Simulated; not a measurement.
# AlPN (quartet): wB97M-V, B2PLYP, RPA-PBE over vertical spin and charge gaps and displaced geometries, cc-pVDZ

Aim: run AlPN (quartet) with these functionals over vertical spin and charge gaps and displaced geometries, and hold them against the top wave-function level at the same points.

Computed with an electronic-structure code, Gaussian basis. Level: cc-pVDZ, all electrons in the functionals, frozen cores in the correlation of double hybrids and RPA.

The runs, in order: wB97M-V, B2PLYP, RPA-PBE, at charge 0, quartet; charge 0, doublet; charge 0, sextet; charge 1, triplet; charge 1, quintet; displaced geometry v1; displaced geometry v2.

43 further runs of the same task are left out: 17 for a known fault of the program, 10 that didn't finish, 16 set aside as unsound or not needed.

## (1) The geometry

The geometry is a PBE0/def2-TZVP stationary point (not a proven minimum).

3 atoms, charge 0, spin multiplicity 4.

Atoms are counted from 1 here; the program's logs count them from 0.

Bond lengths: Al1–P2 2.360 Å, Al1–N3 1.763 Å, P2–N3 1.687 Å. Angles: P2–Al1–N3 45.5°, Al1–P2–N3 48.2°, Al1–N3–P2 86.3°.

As a file:

```tsv
atom	x (Å)	y (Å)	z (Å)
Al1	0.0000	0.2534	1.2543
P2	0.0000	0.2372	-1.1054
N3	0.0000	-1.0127	0.0282
```

No dispersion term is added; wB97M-V holds VV10 nonlocal correlation.

The geometry shown and the zero of energy belong to the point charge 0, quartet. The yardstick, UCCSD(T), and other wave-function levels (R restricted, U unrestricted, valence and pair active spaces) come from earlier runs.

## (2) wB97M-V, charge 0, quartet

Input file in.yaml:

```yaml
crystal:
  periodic: [false, false, false]
  atoms:
    - {symbol: Al, position_ang: [0.000000, 0.253448, 1.254324]}
    - {symbol: P, position_ang: [0.000000, 0.237157, -1.105408]}
    - {symbol: N, position_ang: [0.000000, -1.012664, 0.028204]}
basis:
  gaussian: {orbitals: cc-pVDZ}
magnetization: {spin_polarized: true, initial_magnetization: 3}
hamiltonian: {xc: {name: wB97M-V}}
output: {forces: true, orbitals: {seedname: orbitals}}
```

Run with:

```bash
$ dft run in.yaml --threads 1 --pin off --events-out ev --progress --plain --max-ram 2393MiB
```

What it wrote, cut to the lines that bear on the results:

```text
Functional definition: wB97M-V
  name "wB97M-V"
  cite "Mardirossian & Head-Gordon, J. Chem. Phys. 144, 214110 (2016) doi:10.1063/1.4952647"
  cite "Becke, J. Chem. Phys. 107, 8554 (1997) doi:10.1063/1.475007"
  cite "Vydrov & Van Voorhis, J. Chem. Phys. 133, 244103 (2010) doi:10.1063/1.3521275"
  # Of w^i u^j: cxij and so on, Table III.
[...]
  gx(w, u) = 1 - cx + cx01*u + cx10*w
  gss(w, u) = css00 + css04*u^4 + css10*w + css20*w^2 + css43*w^4*u^3
  gos(w, u) = cos00 + cos10*w + (cos20 + cos21*u)*w^2 + (cos60 + cos61*u)*w^6
[...]
      + integral(e_c_pw_mod_opposite_spin*gos(b97_w_opposite, b97_u_opposite)) + vv10(b, c)
510 factors; integrals over basis functions are off by at most 9.7e-4 eV
147 factors; integrals over basis functions are off by at most 1.3e-5 eV
[...]
mean field -17371.10736462 eV, -638.3764210904 hartree, gradient 1.8e-5 eV, S^2 3.763532; 0 other end points of the search recorded, 0 dependent functions left out
[...]
reference -17371.10739901 eV, -638.3764223540 hartree; 19, 16 occupied and 31, 34 virtual orbitals, 510 factors
Total energy: -17371.10739901 eV, -638.3764223540 hartree
Atom 0 at     0.000000     0.253448     1.254324 Å, force     0.000000     0.464281     0.796729 eV/Å
Atom 1 at     0.000000     0.237157    -1.105408 Å, force     0.000000     0.650235    -0.941412 eV/Å
Atom 2 at     0.000000    -1.012664     0.028204 Å, force    -0.000000    -1.114516     0.144683 eV/Å
Dipole moment:     0.000000     0.399279     0.686341 e Å
```

Run time: 12 s. Hardware: 1 thread of Arm Neoverse V1, shared host.

From the report: ⟨S²⟩ of the determinant 3.764 (pure quartet: 3.75).

## (3) wB97M-V, charge 0, doublet

Changes to in.yaml since step 2:

```diff
@@ -8,4 +8,4 @@
   gaussian: {orbitals: cc-pVDZ}
-magnetization: {spin_polarized: true, initial_magnetization: 3}
+magnetization: {spin_polarized: true, initial_magnetization: 1}
 hamiltonian: {xc: {name: wB97M-V}}
-output: {forces: true, orbitals: {seedname: orbitals}}
+output: {orbitals: {seedname: orbitals}}
```

Launched as before.

What it wrote, cut to the lines that bear on the results:

```text
Functional definition: wB97M-V
  name "wB97M-V"
  cite "Mardirossian & Head-Gordon, J. Chem. Phys. 144, 214110 (2016) doi:10.1063/1.4952647"
  cite "Becke, J. Chem. Phys. 107, 8554 (1997) doi:10.1063/1.475007"
  cite "Vydrov & Van Voorhis, J. Chem. Phys. 133, 244103 (2010) doi:10.1063/1.3521275"
  # Of w^i u^j: cxij and so on, Table III.
[...]
  gx(w, u) = 1 - cx + cx01*u + cx10*w
  gss(w, u) = css00 + css04*u^4 + css10*w + css20*w^2 + css43*w^4*u^3
  gos(w, u) = cos00 + cos10*w + (cos20 + cos21*u)*w^2 + (cos60 + cos61*u)*w^6
[...]
      + integral(e_c_pw_mod_opposite_spin*gos(b97_w_opposite, b97_u_opposite)) + vv10(b, c)
510 factors; integrals over basis functions are off by at most 9.7e-4 eV
147 factors; integrals over basis functions are off by at most 1.3e-5 eV
[...]
mean field -17372.43371103 eV, -638.4251634217 hartree, gradient 1.1e-5 eV, S^2 0.753695; 4 other end points of the search recorded, 0 dependent functions left out
reference -17372.43374469 eV, -638.4251646590 hartree; 18, 17 occupied and 32, 33 virtual orbitals, 510 factors
Total energy: -17372.43374469 eV, -638.4251646590 hartree
```

It took 14 s on 1 thread of Arm Neoverse V1, shared host.

From the report: ⟨S²⟩ of the determinant 0.754 (pure doublet: 0.75).

From charge 0, quartet: -128.0 kJ/mol.

## (4) wB97M-V, charge 0, sextet

Changes to in.yaml since step 3:

```diff
@@ -8,4 +8,4 @@
   gaussian: {orbitals: cc-pVDZ}
-magnetization: {spin_polarized: true, initial_magnetization: 1}
+magnetization: {spin_polarized: true, initial_magnetization: 5}
 hamiltonian: {xc: {name: wB97M-V}}
-output: {orbitals: {seedname: orbitals}}
+output: {forces: true, orbitals: {seedname: orbitals}}
```

Launched as before.

What it wrote, cut to the lines that bear on the results:

```text
Functional definition: wB97M-V
  name "wB97M-V"
  cite "Mardirossian & Head-Gordon, J. Chem. Phys. 144, 214110 (2016) doi:10.1063/1.4952647"
  cite "Becke, J. Chem. Phys. 107, 8554 (1997) doi:10.1063/1.475007"
  cite "Vydrov & Van Voorhis, J. Chem. Phys. 133, 244103 (2010) doi:10.1063/1.3521275"
  # Of w^i u^j: cxij and so on, Table III.
[...]
  gx(w, u) = 1 - cx + cx01*u + cx10*w
  gss(w, u) = css00 + css04*u^4 + css10*w + css20*w^2 + css43*w^4*u^3
  gos(w, u) = cos00 + cos10*w + (cos20 + cos21*u)*w^2 + (cos60 + cos61*u)*w^6
[...]
      + integral(e_c_pw_mod_opposite_spin*gos(b97_w_opposite, b97_u_opposite)) + vv10(b, c)
510 factors; integrals over basis functions are off by at most 9.7e-4 eV
147 factors; integrals over basis functions are off by at most 1.3e-5 eV
[...]
mean field -17366.60154893 eV, -638.2108354179 hartree, gradient 1.4e-5 eV, S^2 8.756461; 3 other end points of the search recorded, 0 dependent functions left out
[...]
reference -17366.60158068 eV, -638.2108365847 hartree; 20, 15 occupied and 30, 35 virtual orbitals, 510 factors
Total energy: -17366.60158068 eV, -638.2108365847 hartree
Atom 0 at     0.000000     0.253448     1.254324 Å, force     0.000000     2.866991     4.635419 eV/Å
Atom 1 at     0.000000     0.237157    -1.105408 Å, force     0.000000     2.053263    -3.745568 eV/Å
Atom 2 at     0.000000    -1.012664     0.028204 Å, force    -0.000000    -4.920254    -0.889851 eV/Å
Dipole moment:     0.000000     0.104013    -0.083469 e Å
```

Wall time 26 s (1 thread of Arm Neoverse V1, shared host).

From the report: ⟨S²⟩ of the determinant 8.756 (pure sextet: 8.75).

From charge 0, quartet: +434.7 kJ/mol.

## (5) wB97M-V, charge 1, triplet

Changes to in.yaml since step 4:

```diff
@@ -8,4 +8,5 @@
   gaussian: {orbitals: cc-pVDZ}
-magnetization: {spin_polarized: true, initial_magnetization: 5}
+total_charge: 1
+magnetization: {spin_polarized: true, initial_magnetization: 2}
 hamiltonian: {xc: {name: wB97M-V}}
-output: {forces: true, orbitals: {seedname: orbitals}}
+output: {orbitals: {seedname: orbitals}}
```

Same command.

What it wrote, cut to the lines that bear on the results:

```text
Functional definition: wB97M-V
  name "wB97M-V"
  cite "Mardirossian & Head-Gordon, J. Chem. Phys. 144, 214110 (2016) doi:10.1063/1.4952647"
  cite "Becke, J. Chem. Phys. 107, 8554 (1997) doi:10.1063/1.475007"
  cite "Vydrov & Van Voorhis, J. Chem. Phys. 133, 244103 (2010) doi:10.1063/1.3521275"
  # Of w^i u^j: cxij and so on, Table III.
[...]
  gx(w, u) = 1 - cx + cx01*u + cx10*w
  gss(w, u) = css00 + css04*u^4 + css10*w + css20*w^2 + css43*w^4*u^3
  gos(w, u) = cos00 + cos10*w + (cos20 + cos21*u)*w^2 + (cos60 + cos61*u)*w^6
[...]
      + integral(e_c_pw_mod_opposite_spin*gos(b97_w_opposite, b97_u_opposite)) + vv10(b, c)
510 factors; integrals over basis functions are off by at most 9.7e-4 eV
147 factors; integrals over basis functions are off by at most 1.3e-5 eV
[...]
mean field -17364.43874247 eV, -638.1313537465 hartree, gradient 2.0e-5 eV, S^2 2.006043; 3 other end points of the search recorded, 0 dependent functions left out
reference -17364.43877817 eV, -638.1313550583 hartree; 18, 16 occupied and 32, 34 virtual orbitals, 510 factors
Total energy: -17364.43877817 eV, -638.1313550583 hartree
```

It took 21 s on 1 thread of Arm Neoverse V1, shared host.

From the report: ⟨S²⟩ of the determinant 2.006 (pure triplet: 2.00).

From charge 0, quartet: +643.4 kJ/mol.

## (6) wB97M-V, charge 1, quintet

Changes to in.yaml since step 5:

```diff
@@ -9,4 +9,4 @@
 total_charge: 1
-magnetization: {spin_polarized: true, initial_magnetization: 2}
+magnetization: {spin_polarized: true, initial_magnetization: 4}
 hamiltonian: {xc: {name: wB97M-V}}
-output: {orbitals: {seedname: orbitals}}
+output: {forces: true, orbitals: {seedname: orbitals}}
```

The command is unchanged.

What it wrote, cut to the lines that bear on the results:

```text
Functional definition: wB97M-V
  name "wB97M-V"
  cite "Mardirossian & Head-Gordon, J. Chem. Phys. 144, 214110 (2016) doi:10.1063/1.4952647"
  cite "Becke, J. Chem. Phys. 107, 8554 (1997) doi:10.1063/1.475007"
  cite "Vydrov & Van Voorhis, J. Chem. Phys. 133, 244103 (2010) doi:10.1063/1.3521275"
  # Of w^i u^j: cxij and so on, Table III.
[...]
  gx(w, u) = 1 - cx + cx01*u + cx10*w
  gss(w, u) = css00 + css04*u^4 + css10*w + css20*w^2 + css43*w^4*u^3
  gos(w, u) = cos00 + cos10*w + (cos20 + cos21*u)*w^2 + (cos60 + cos61*u)*w^6
[...]
      + integral(e_c_pw_mod_opposite_spin*gos(b97_w_opposite, b97_u_opposite)) + vv10(b, c)
510 factors; integrals over basis functions are off by at most 9.7e-4 eV
147 factors; integrals over basis functions are off by at most 1.3e-5 eV
[...]
mean field -17361.08164140 eV, -638.0079825576 hartree, gradient 2.7e-8 eV, S^2 6.007918; 4 other end points of the search recorded, 0 dependent functions left out
[...]
reference -17361.08167620 eV, -638.0079838365 hartree; 19, 15 occupied and 31, 35 virtual orbitals, 510 factors
Total energy: -17361.08167620 eV, -638.0079838365 hartree
Atom 0 at     0.000000     0.253448     1.254324 Å, force     0.000000     2.075535     3.386695 eV/Å
Atom 1 at     0.000000     0.237157    -1.105408 Å, force    -0.000000     2.789705    -3.924981 eV/Å
Atom 2 at     0.000000    -1.012664     0.028204 Å, force     0.000000    -4.865240     0.538286 eV/Å
Dipole moment:     0.087416     0.362873     0.757778 e Å
```

Run time: 43 s. Hardware: 1 thread of Arm Neoverse V1, shared host.

From the report: ⟨S²⟩ of the determinant 6.008 (pure quintet: 6.00).

From charge 0, quartet: +967.3 kJ/mol.

## (7) wB97M-V, displaced geometry v1

Input file in.yaml:

```yaml
crystal:
  periodic: [false, false, false]
  atoms:
    - {symbol: Al, position_ang: [-0.008815, 0.251994, 1.269590]}
    - {symbol: P, position_ang: [-0.009648, 0.219561, -1.101295]}
    - {symbol: N, position_ang: [0.038316, -0.970950, -0.010297]}
basis:
  gaussian: {orbitals: cc-pVDZ}
magnetization: {spin_polarized: true, initial_magnetization: 3}
hamiltonian: {xc: {name: wB97M-V}}
output: {orbitals: {seedname: orbitals}}
```

The command is unchanged.

What it wrote, cut to the lines that bear on the results:

```text
Functional definition: wB97M-V
  name "wB97M-V"
  cite "Mardirossian & Head-Gordon, J. Chem. Phys. 144, 214110 (2016) doi:10.1063/1.4952647"
  cite "Becke, J. Chem. Phys. 107, 8554 (1997) doi:10.1063/1.475007"
  cite "Vydrov & Van Voorhis, J. Chem. Phys. 133, 244103 (2010) doi:10.1063/1.3521275"
  # Of w^i u^j: cxij and so on, Table III.
[...]
  gx(w, u) = 1 - cx + cx01*u + cx10*w
  gss(w, u) = css00 + css04*u^4 + css10*w + css20*w^2 + css43*w^4*u^3
  gos(w, u) = cos00 + cos10*w + (cos20 + cos21*u)*w^2 + (cos60 + cos61*u)*w^6
[...]
      + integral(e_c_pw_mod_opposite_spin*gos(b97_w_opposite, b97_u_opposite)) + vv10(b, c)
510 factors; integrals over basis functions are off by at most 1.0e-3 eV
147 factors; integrals over basis functions are off by at most 1.7e-5 eV
[...]
mean field -17370.97363251 eV, -638.3715065259 hartree, gradient 1.8e-5 eV, S^2 3.760721; 2 other end points of the search recorded, 0 dependent functions left out
reference -17370.97366681 eV, -638.3715077864 hartree; 19, 16 occupied and 31, 34 virtual orbitals, 510 factors
Total energy: -17370.97366681 eV, -638.3715077864 hartree
```

Run time: 13 s. Hardware: 1 thread of Arm Neoverse V1, shared host.

From the report: ⟨S²⟩ of the determinant 3.761 (pure quartet: 3.75).

From charge 0, quartet: +12.9 kJ/mol.

## (8) wB97M-V, displaced geometry v2

Input file in.yaml:

```yaml
crystal:
  periodic: [false, false, false]
  atoms:
    - {symbol: Al, position_ang: [0.088143, 0.254525, 1.248670]}
    - {symbol: P, position_ang: [-0.076732, 0.246608, -1.099469]}
    - {symbol: N, position_ang: [-0.000111, -1.035637, 0.025963]}
basis:
  gaussian: {orbitals: cc-pVDZ}
magnetization: {spin_polarized: true, initial_magnetization: 3}
hamiltonian: {xc: {name: wB97M-V}}
output: {forces: true, orbitals: {seedname: orbitals}}
```

The command is unchanged.

What it wrote, cut to the lines that bear on the results:

```text
Functional definition: wB97M-V
  name "wB97M-V"
  cite "Mardirossian & Head-Gordon, J. Chem. Phys. 144, 214110 (2016) doi:10.1063/1.4952647"
  cite "Becke, J. Chem. Phys. 107, 8554 (1997) doi:10.1063/1.475007"
  cite "Vydrov & Van Voorhis, J. Chem. Phys. 133, 244103 (2010) doi:10.1063/1.3521275"
  # Of w^i u^j: cxij and so on, Table III.
[...]
  gx(w, u) = 1 - cx + cx01*u + cx10*w
  gss(w, u) = css00 + css04*u^4 + css10*w + css20*w^2 + css43*w^4*u^3
  gos(w, u) = cos00 + cos10*w + (cos20 + cos21*u)*w^2 + (cos60 + cos61*u)*w^6
[...]
      + integral(e_c_pw_mod_opposite_spin*gos(b97_w_opposite, b97_u_opposite)) + vv10(b, c)
510 factors; integrals over basis functions are off by at most 9.6e-4 eV
147 factors; integrals over basis functions are off by at most 1.4e-5 eV
[...]
mean field -17371.12640769 eV, -638.3771209104 hartree, gradient 8.4e-5 eV, S^2 3.764965; 0 other end points of the search recorded, 0 dependent functions left out
[...]
reference -17371.12644207 eV, -638.3771221738 hartree; 19, 16 occupied and 31, 34 virtual orbitals, 510 factors
Total energy: -17371.12644207 eV, -638.3771221738 hartree
Atom 0 at     0.088143     0.254525     1.248670 Å, force     0.043539     0.248280     0.613538 eV/Å
Atom 1 at    -0.076732     0.246608    -1.099469 Å, force    -0.043458     0.280104    -0.626427 eV/Å
Atom 2 at    -0.000111    -1.035637     0.025963 Å, force    -0.000082    -0.528385     0.012888 eV/Å
Dipole moment:     0.047781     0.404485     0.669803 e Å
```

Run time: 11 s. Hardware: 1 thread of Arm Neoverse V1, shared host.

From the report: ⟨S²⟩ of the determinant 3.765 (pure quartet: 3.75).

From charge 0, quartet: -1.8 kJ/mol.

## (9) B2PLYP, charge 0, quartet

Input file in.yaml:

```yaml
crystal:
  periodic: [false, false, false]
  atoms:
    - {symbol: Al, position_ang: [0.000000, 0.253448, 1.254324]}
    - {symbol: P, position_ang: [0.000000, 0.237157, -1.105408]}
    - {symbol: N, position_ang: [0.000000, -1.012664, 0.028204]}
basis:
  gaussian: {orbitals: cc-pVDZ}
magnetization: {spin_polarized: true, initial_magnetization: 3}
hamiltonian: {xc: {name: B2PLYP}}
correlation: {electrons: outside_noble_gas}
```

The command is unchanged.

What it wrote, cut to the lines that bear on the results:

```text
Functional definition: B2PLYP
  name "B2PLYP"
  cite "Grimme, J. Chem. Phys. 124, 034108 (2006) doi:10.1063/1.2148954"
  cite "Becke, Phys. Rev. A 38, 3098 (1988) doi:10.1103/PhysRevA.38.3098"
  cite "Lee, Yang & Parr, Phys. Rev. B 37, 785 (1988) doi:10.1103/PhysRevB.37.785"
[...]
510 factors; integrals over basis functions are off by at most 9.7e-4 eV
[...]
mean field -17361.54773399 eV, -638.0251111443 hartree, gradient 4.8e-6 eV, S^2 3.793043; 3 other end points of the search recorded, 0 dependent functions left out
11 core orbitals not correlated: weight in the atoms' cores, before any rotation towards them, 1.000 or more for the frozen orbitals, at most 0.000 for the correlated occupied ones
reference -17361.54785749 eV, -638.0251156831 hartree; 8, 5 occupied and 31, 34 virtual orbitals, 510 factors
second order -10.20972392 eV of doubles, -0.00000000 eV of singles
Total energy: -17364.30448295 eV, -638.1264198002 hartree
```

It took 4.3 s on 1 thread of Arm Neoverse V1, shared host.

From the report: ⟨S²⟩ of the determinant 3.793 (pure quartet: 3.75).

## (10) B2PLYP, charge 0, doublet

Changes to in.yaml since step 9:

```diff
@@ -8,3 +8,3 @@
   gaussian: {orbitals: cc-pVDZ}
-magnetization: {spin_polarized: true, initial_magnetization: 3}
+magnetization: {spin_polarized: true, initial_magnetization: 1}
 hamiltonian: {xc: {name: B2PLYP}}
```

Launched as before.

What it wrote, cut to the lines that bear on the results:

```text
Functional definition: B2PLYP
  name "B2PLYP"
  cite "Grimme, J. Chem. Phys. 124, 034108 (2006) doi:10.1063/1.2148954"
  cite "Becke, Phys. Rev. A 38, 3098 (1988) doi:10.1103/PhysRevA.38.3098"
  cite "Lee, Yang & Parr, Phys. Rev. B 37, 785 (1988) doi:10.1103/PhysRevB.37.785"
[...]
510 factors; integrals over basis functions are off by at most 9.7e-4 eV
[...]
mean field -17362.43540925 eV, -638.0577326084 hartree, gradient 4.7e-6 eV, S^2 0.774896; 7 other end points of the search recorded, 0 dependent functions left out
11 core orbitals not correlated: weight in the atoms' cores, before any rotation towards them, 1.000 or more for the frozen orbitals, at most 0.000 for the correlated occupied ones
reference -17362.43553155 eV, -638.0577371029 hartree; 7, 6 occupied and 32, 33 virtual orbitals, 510 factors
second order -11.62963380 eV of doubles, -0.00000000 eV of singles
Total energy: -17365.57553268 eV, -638.1731300160 hartree
```

It took 8 s on 1 thread of Arm Neoverse V1, shared host.

From the report: ⟨S²⟩ of the determinant 0.775 (pure doublet: 0.75).

From charge 0, quartet: -122.6 kJ/mol.

## (11) B2PLYP, charge 0, sextet

Changes to in.yaml since step 10:

```diff
@@ -8,3 +8,3 @@
   gaussian: {orbitals: cc-pVDZ}
-magnetization: {spin_polarized: true, initial_magnetization: 1}
+magnetization: {spin_polarized: true, initial_magnetization: 5}
 hamiltonian: {xc: {name: B2PLYP}}
```

Launched as before.

What it wrote, cut to the lines that bear on the results:

```text
Functional definition: B2PLYP
  name "B2PLYP"
  cite "Grimme, J. Chem. Phys. 124, 034108 (2006) doi:10.1063/1.2148954"
  cite "Becke, Phys. Rev. A 38, 3098 (1988) doi:10.1103/PhysRevA.38.3098"
  cite "Lee, Yang & Parr, Phys. Rev. B 37, 785 (1988) doi:10.1103/PhysRevB.37.785"
[...]
510 factors; integrals over basis functions are off by at most 9.7e-4 eV
[...]
mean field -17357.83174361 eV, -637.8885510166 hartree, gradient 1.6e-6 eV, S^2 8.769755; 5 other end points of the search recorded, 0 dependent functions left out
11 core orbitals not correlated: weight in the atoms' cores, before any rotation towards them, 1.000 or more for the frozen orbitals, at most 0.000 for the correlated occupied ones
reference -17357.83186552 eV, -637.8885554967 hartree; 9, 4 occupied and 30, 35 virtual orbitals, 510 factors
second order -7.91077242 eV of doubles, -0.00000000 eV of singles
Total energy: -17359.96777407 eV, -637.9670486884 hartree
```

Run time: 7.5 s. Hardware: 1 thread of Arm Neoverse V1, shared host.

From the report: ⟨S²⟩ of the determinant 8.770 (pure sextet: 8.75).

From charge 0, quartet: +418.4 kJ/mol.

## (12) B2PLYP, charge 1, triplet

Changes to in.yaml since step 11:

```diff
@@ -8,3 +8,4 @@
   gaussian: {orbitals: cc-pVDZ}
-magnetization: {spin_polarized: true, initial_magnetization: 5}
+total_charge: 1
+magnetization: {spin_polarized: true, initial_magnetization: 2}
 hamiltonian: {xc: {name: B2PLYP}}
```

The command is unchanged.

What it wrote, cut to the lines that bear on the results:

```text
Functional definition: B2PLYP
  name "B2PLYP"
  cite "Grimme, J. Chem. Phys. 124, 034108 (2006) doi:10.1063/1.2148954"
  cite "Becke, Phys. Rev. A 38, 3098 (1988) doi:10.1103/PhysRevA.38.3098"
  cite "Lee, Yang & Parr, Phys. Rev. B 37, 785 (1988) doi:10.1103/PhysRevB.37.785"
[...]
510 factors; integrals over basis functions are off by at most 9.7e-4 eV
[...]
mean field -17354.87377876 eV, -637.7798478136 hartree, gradient 1.3e-6 eV, S^2 2.023308; 6 other end points of the search recorded, 0 dependent functions left out
11 core orbitals not correlated: weight in the atoms' cores, before any rotation towards them, 1.000 or more for the frozen orbitals, at most 0.000 for the correlated occupied ones
reference -17354.87390216 eV, -637.7798523482 hartree; 7, 5 occupied and 32, 34 virtual orbitals, 510 factors
second order -10.59621746 eV of doubles, -0.00000000 eV of singles
Total energy: -17357.73488087 eV, -637.8849913767 hartree
```

It took 10 s on 1 thread of Arm Neoverse V1, shared host.

From the report: ⟨S²⟩ of the determinant 2.023 (pure triplet: 2.00).

From charge 0, quartet: +633.9 kJ/mol.

(Part 1 of 2 ends here.)
